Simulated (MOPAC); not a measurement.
**PM7 run of C4H8O2 (2-methyl-1,3-dioxolane)**

What is the adiabatic ionisation energy of C4H8O2 (2-methyl-1,3-dioxolane) at PM7? 

The calculation is run with MOPAC 23.2.5.

8 further runs of the same task are left out: 8 set aside as unsound or not needed.

**What was measured.**

CRC Handbook of Chemistry and Physics quotes, for the gas at 298.15 K: heat of formation -84.1 kcal/mol.

How close the calculation comes is told below.

**1. Starting point**

C4H8O2: 14 atoms, total charge 0, spin state singlet. As SMILES, `CC1OCCO1`. All atoms were displaced at random from a relaxed shape. The run starts from this shape.

Bond lengths: C1–C2 1.495 Å, C2–O3 1.402 Å, O3–C4 1.418 Å, C4–C5 1.542 Å, C2–O6 1.417 Å, C5–O6 1.402 Å, C1–H7 1.100 Å, C1–H8 1.087 Å, C1–H9 1.102 Å, C2–H10 1.099 Å, C4–H11 1.102 Å, C4–H12 1.087 Å, C5–H13 1.119 Å, C5–H14 1.078 Å. Some angles: C1–C2–O3 108.9°, C1–C2–O6 110.9°, O3–C2–O6 106.2°, C2–O3–C4 103.4°, O3–C4–C5 102.8°, C4–C5–O6 104.4°, C2–O6–C5 107.3°, C1–C2–H10 111.9°, O3–C2–H10 110.2°, O6–C2–H10 108.7°.

**2. A geometry optimisation at PM7**

File run.mop:

```
PM7 GNORM=0.05 PRECISE DISP GRADIENTS CYCLES=300 EF AUX(PRECISION=6) T=10M THREADS=1
C4H8O2 charge 0

C     -0.000593 +1    -1.517363 +1    -1.361045 +1
C     -0.298758 +1    -0.661755 +1    -0.171621 +1
O      0.895440 +1    -0.416413 +1     0.521697 +1
C      0.597670 +1     0.737065 +1     1.291693 +1
C     -0.317423 +1     1.548329 +1     0.352266 +1
O     -0.790585 +1     0.605576 +1    -0.571649 +1
H      0.387937 +1    -2.496723 +1    -1.044102 +1
H      0.733614 +1    -1.036674 +1    -2.002196 +1
H     -0.915301 +1    -1.681107 +1    -1.952935 +1
H     -1.035586 +1    -1.129947 +1     0.496651 +1
H      0.064664 +1     0.481184 +1     2.222021 +1
H      1.527257 +1     1.234515 +1     1.554283 +1
H      0.270777 +1     2.336568 +1    -0.182059 +1
H     -1.125298 +1     2.040283 +1     0.868936 +1
```

On the command line:

```console
$ mopac run.mop
```

run.out:

```text
MOPAC v23.2.5
PM7 CALCULATION RESULTS
[...]
 *  GNORM      - EXIT WHEN GRADIENT NORM DROPS BELOW 0.050
[...]
           Empirical Formula: C4 H8 O2  =    14 atoms
      MOLECULAR POINT GROUP   :   C1
[...]
 CYCLE:     1 TIME:   0.008 TIME LEFT: 10.00M  GRAD.:    61.876 HEAT: -84.00112
[...]
 CYCLE:    58 TIME:   0.008 TIME LEFT:  9.99M  GRAD.:     0.040 HEAT: -89.44828
[...]
     SCF FIELD WAS ACHIEVED
[...]
                              SUM =        -89.44828 KCAL/MOL = FINAL HEAT OF FORMATION
          TOTAL ENERGY            =      -1189.92008 EV
          ELECTRONIC ENERGY       =      -4713.70652 EV
          CORE-CORE REPULSION     =       3523.78644 EV
          COSMO AREA              =        122.29 SQUARE ANGSTROMS
          COSMO VOLUME            =        111.47 CUBIC ANGSTROMS
          GRADIENT NORM           =          0.03981          =       0.01064 PER ATOM
          IONIZATION POTENTIAL    =         10.022371 EV
          HOMO LUMO ENERGIES (EV) =        -10.022  1.912
          NO. OF FILLED LEVELS    =         18
          MOLECULAR WEIGHT        =         88.1060         POINT GROUP:  Cs
[...]
                             CARTESIAN COORDINATES
   1    C        0.232077849    -1.237902535    -1.372441450
   2    C       -0.480175382    -0.766951953    -0.113346250
   3    O        0.447137965    -0.629230923     0.950538822
   4    C        0.780256818     0.747336833     1.089768116
   5    C       -0.243207771     1.503924648     0.227995069
   6    O       -1.079021797     0.499150312    -0.335103873
   7    H        0.702956326    -2.215132398    -1.213364706
   8    H        1.020163783    -0.537020397    -1.671199100
   9    H       -0.469916669    -1.321559265    -2.210526651
  10    H       -1.283512932    -1.436172056     0.252689167
  11    H        0.702328343     0.956435527     2.168260594
  12    H        1.820624272     0.870729128     0.751914221
  13    H        0.207676472     2.063249271    -0.606034314
[...]
              NET ATOMIC CHARGES AND DIPOLE CONTRIBUTIONS
  ATOM NO.   TYPE          CHARGE      No. of ELECS.   s-Pop       p-Pop
    1          C          -0.516648        4.5166     1.06332     3.45332
    2          C           0.351361        3.6486     1.11256     2.53608
    3          O          -0.439044        6.4390     1.87985     4.55920
    4          C          -0.063198        4.0632     1.09873     2.96447
    5          C          -0.063170        4.0632     1.09872     2.96445
    6          O          -0.439150        6.4391     1.87984     4.55931
    7          H           0.163635        0.8364     0.83637
    8          H           0.161825        0.8382     0.83817
    9          H           0.163914        0.8361     0.83609
   10          H           0.136472        0.8635     0.86353
   11          H           0.141223        0.8588     0.85878
   12          H           0.130779        0.8692     0.86922
[...]
 DIPOLE           X         Y         Z       TOTAL
 POINT-CHG.     1.044     1.182    -0.204     1.590
 HYBRID         0.016    -0.129    -0.131     0.185
 SUM            1.060     1.053    -0.336     1.532
[...]
 * JOB ENDED NORMALLY *
[...]
```

It took 0.36 s on 1 thread of Arm Neoverse N1, shared host.

Steps, from the record of the run:

| step | energy from the first frame kept (eV) | largest force (eV/Å) |
| --- | --- | --- |
| 0 | 0.0000 | 1.4659 |
| 3 | -0.1046 | 0.6510 |
| 6 | -0.1225 | 0.3926 |
| 9 | -0.1353 | 0.6752 |
| 12 | -0.1698 | 0.2984 |
| 15 | -0.1877 | 0.2020 |
| 18 | -0.1987 | 0.3030 |
| 21 | -0.2087 | 0.1205 |
| 24 | -0.2128 | 0.0922 |
| 27 | -0.2155 | 0.2690 |
| 30 | -0.2238 | 0.3099 |
| 33 | -0.2292 | 0.0526 |
| 36 | -0.2310 | 0.0354 |
| 39 | -0.2313 | 0.0229 |
| 42 | -0.2317 | 0.0286 |
| 45 | -0.2335 | 0.0844 |
| 48 | -0.2357 | 0.0341 |
| 51 | -0.2362 | 0.0085 |
| 54 | -0.2362 | 0.0031 |
| 57 | -0.2362 | 0.0008 |

After the run. Bond lengths: C1–C2 1.521 Å, C2–O3 1.418 Å, O3–C4 1.423 Å, C4–C5 1.537 Å, C2–O6 1.418 Å, C5–O6 1.423 Å, C1–H7 1.096 Å, C1–H8 1.096 Å, C1–H9 1.096 Å, C2–H10 1.108 Å, C4–H11 1.101 Å, C4–H12 1.101 Å, C5–H13 1.101 Å, C5–H14 1.101 Å. Some angles: C1–C2–O3 110.2°, C1–C2–O6 110.2°, O3–C2–O6 107.9°, C2–O3–C4 108.7°, O3–C4–C5 105.4°, C4–C5–O6 105.4°, C2–O6–C5 108.7°, C1–C2–H10 115.2°, O3–C2–H10 106.6°, O6–C2–H10 106.5°.

**3. The doublet cation: a structure relaxation at PM7**

File input.mop:

```
PM7 CHARGE=1 DISP CYCLES=300 GNORM=0.05 AUX(PRECISION=9) THREADS=1
C4H8O2

C      0.232078 1    -1.237903 1    -1.372441 1
C     -0.480175 1    -0.766952 1    -0.113346 1
O      0.447138 1    -0.629231 1     0.950539 1
C      0.780257 1     0.747337 1     1.089768 1
C     -0.243208 1     1.503925 1     0.227995 1
O     -1.079022 1     0.499150 1    -0.335104 1
H      0.702956 1    -2.215132 1    -1.213365 1
H      1.020164 1    -0.537020 1    -1.671199 1
H     -0.469917 1    -1.321559 1    -2.210527 1
H     -1.283513 1    -1.436172 1     0.252689 1
H      0.702328 1     0.956436 1     2.168261 1
H      1.820624 1     0.870729 1     0.751914 1
H      0.207676 1     2.063249 1    -0.606034 1
H     -0.920360 1     2.155762 1     0.802039 1
```

On the command line:

```console
$ mopac input.mop
```

input.out:

```text
MOPAC v23.2.5
PM7 CALCULATION RESULTS
[...]
 *  GNORM      - EXIT WHEN GRADIENT NORM DROPS BELOW 0.050
[...]
           Empirical Formula: C4 H8 O2  =    14 atoms
      MOLECULAR POINT GROUP   :   Cs
[...]
 CYCLE:     1 TIME:   0.055 TIME LEFT:  2.00D  GRAD.:    61.745 HEAT:  132.2852
[...]
 CYCLE:    63 TIME:   0.008 TIME LEFT:  2.00D  GRAD.:     0.028 HEAT:  129.1929
[...]
     SCF FIELD WAS ACHIEVED
[...]
                              SUM =        129.19294 KCAL/MOL = FINAL HEAT OF FORMATION
          TOTAL ENERGY            =      -1180.43850 EV
          ELECTRONIC ENERGY       =      -4700.09141 EV
          CORE-CORE REPULSION     =       3519.65292 EV
          COSMO AREA              =        121.97 SQUARE ANGSTROMS
          COSMO VOLUME            =        110.47 CUBIC ANGSTROMS
          GRADIENT NORM           =          0.02772          =       0.00741 PER ATOM
          IONIZATION POTENTIAL    =         15.779208 EV
          ALPHA SOMO LUMO (EV)    =        -15.888 -5.372
          BETA  SOMO LUMO (EV)    =        -15.779 -8.716
          NO. OF ALPHA ELECTRONS  =         18
          NO. OF BETA  ELECTRONS  =         17
          MOLECULAR WEIGHT        =         88.1060         POINT GROUP:  C1
[...]
                             CARTESIAN COORDINATES
   1    C        0.221704174    -1.229239052    -1.369207099
   2    C       -0.511003161    -0.753224903    -0.143745315
   3    O        0.537991004    -0.614535138     0.881743815
   4    C        0.734559949     0.739848569     1.124760540
   5    C       -0.203855225     1.500200397     0.186782596
   6    O       -1.120504119     0.487708450    -0.247250884
   7    H        0.733569549    -2.197620103    -1.230337694
   8    H        0.956209170    -0.508725130    -1.760695306
   9    H       -0.507377614    -1.389862782    -2.197088830
  10    H       -1.269192245    -1.467188298     0.282535612
  11    H        0.552524897     0.889861485     2.231158429
  12    H        1.834913382     0.945731801     1.009041576
  13    H        0.296712716     1.949029122    -0.692798295
[...]
              NET ATOMIC CHARGES AND DIPOLE CONTRIBUTIONS
  ATOM NO.   TYPE          CHARGE      No. of ELECS.   s-Pop       p-Pop
    1          C          -0.505439        4.5054     1.06489     3.44054
    2          C           0.212536        3.7875     1.15664     2.63082
    3          O           0.153872        5.8461     1.90707     3.93905
    4          C          -0.222021        4.2220     1.13007     3.09195
    5          C          -0.063198        4.0632     1.11048     2.95272
    6          O          -0.315600        6.3156     1.88003     4.43557
    7          H           0.204640        0.7954     0.79536
    8          H           0.192763        0.8072     0.80724
    9          H           0.229850        0.7701     0.77015
   10          H           0.222260        0.7777     0.77774
   11          H           0.256970        0.7430     0.74303
   12          H           0.249123        0.7509     0.75088
[...]
 DIPOLE           X         Y         Z       TOTAL
 POINT-CHG.     2.560     0.097     1.677     3.062
 HYBRID         0.011    -0.200     0.151     0.251
 SUM            2.571    -0.103     1.828     3.156
[...]
                    (S**2)  =    0.758196
[...]
 * JOB ENDED NORMALLY *
[...]
```

Wall time 0.44 s (1 thread of Arm Neoverse N1, shared host).

Steps, from the record of the run:

| step | energy from the first frame kept (eV) | largest force (eV/Å) |
| --- | --- | --- |
| 0 | 0.0000 | 1.6026 |
| 3 | -0.0920 | 0.4822 |
| 6 | -0.1104 | 0.3165 |
| 9 | -0.1178 | 0.1860 |
| 12 | -0.1218 | 0.1446 |
| 15 | -0.1246 | 0.0950 |
| 18 | -0.1273 | 0.0750 |
| 21 | -0.1311 | 0.0713 |
| 24 | -0.1329 | 0.0476 |
| 27 | -0.1336 | 0.0192 |
| 30 | -0.1337 | 0.0071 |
| 33 | -0.1337 | 0.0118 |
| 36 | -0.1338 | 0.0126 |
| 39 | -0.1339 | 0.0049 |
| 42 | -0.1340 | 0.0032 |
| 45 | -0.1340 | 0.0030 |
| 48 | -0.1340 | 0.0076 |
| 51 | -0.1341 | 0.0099 |
| 54 | -0.1341 | 0.0053 |
| 57 | -0.1341 | 0.0028 |
| 60 | -0.1341 | 0.0064 |
| 62 | -0.1341 | 0.0006 |

After the run. Bond lengths: C1–C2 1.505 Å, C2–O3 1.474 Å, O3–C4 1.390 Å, C4–C5 1.529 Å, C2–O6 1.386 Å, C5–O6 1.433 Å, C1–H7 1.104 Å, C1–H8 1.101 Å, C1–H9 1.115 Å, C2–H10 1.125 Å, C4–H11 1.131 Å, C4–H12 1.125 Å, C5–H13 1.107 Å, C5–H14 1.111 Å. Some angles: C1–C2–O3 104.5°, C1–C2–O6 115.9°, O3–C2–O6 106.3°, C2–O3–C4 108.3°, O3–C4–C5 106.9°, C4–C5–O6 103.1°, C2–O6–C5 109.2°, C1–C2–H10 115.8°, O3–C2–H10 106.0°, O6–C2–H10 107.5°.

**4. Outcome**

At PM7:

```
                                                               quantity           value
                                    run 1, PM7: total energy at the end    -43.72876 Eh
                                              run 1, PM7: dipole moment          1.53 D
                                                run 1, PM7: HOMO energy       -10.02 eV
                                                run 1, PM7: LUMO energy         1.91 eV
                                              run 1, PM7: HOMO–LUMO gap        11.93 eV
                                          run 1, PM7: dispersion energy    -2.64 kJ/mol
                                          run 1, PM7: heat of formation  -89.4 kcal/mol
                                doublet cation: total energy at the end    -43.38031 Eh
                             doublet cation: HOMO energy (over α and β)       -15.78 eV
                             doublet cation: LUMO energy (over α and β)        -8.72 eV
                                      doublet cation: dispersion energy    -2.68 kJ/mol
                                      doublet cation: heat of formation  129.2 kcal/mol
                                                   doublet cation: ⟨S²⟩           0.758
adiabatic ionisation energy (to the doublet cation, no zero-point term)        9.481 eV
```

The adiabatic ionisation energy (to the doublet cation, no zero-point term) is 9.48 eV (219 kcal/mol). The optimisation (run 1, PM7) took 57 steps and changed the energy by -0.236 eV. The measured heat of formation at 298 K is -84.1 kcal/mol (CRC Handbook of Chemistry and Physics); the method is off by -5.3 kcal/mol. The optimisation (doublet cation) took 62 steps and changed the energy by -0.134 eV.
